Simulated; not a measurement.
LuPd$_{3}$ (Cu3Au type, space group No. 221), plane-wave PAW PBEsol, all energies at zero smearing, with the estimated change up to a 700 eV cutoff added, with one set of potentials and settings (totals compare only within such a set). Cell of 4 atoms (1 Lu, 3 Pd): -35335.004 eV.

```csv
element,reference phase,E (eV/atom)
Lu,"P6_3/mmc, 2 atoms in the cell",-14611.4863
Pd,"Fm-3m, 1 atoms in the cell",-6906.6520
```

Formation energy per atom, worked out: (-35335.004 − 1×(-14611.4863) − 3×(-6906.6520))/4 = -0.890 eV/atom (-86 kJ per mol of atoms), at 0 K, without zero-point energy or fitted corrections.

Measured, for comparison: ΔH_f (eV/atom) -0.92 [room temperature; 298 K; as given in Amanda Wang, Ryan Kingsbury, Matthew McDermott et al., Scientific Reports (2021), doi:10.1038/s41598-021-94550-5] against -0.89. The calculation is for a static lattice.

Space group Pm-3m (Cu3Au type). The workflow started from an entry of the Crystallography Open Database (COD). Whether it is the stable phase at ambient conditions was not checked. The PBEsol relaxation kept the symmetry of its start; whether a distortion lowers the energy is not shown. No spin polarisation was allowed. The references are the lowest solids computed at this level, not always the standard phases. Spin–orbit coupling is left out wherever it is not named.

Potentials: the later of the program's two PAW sets.
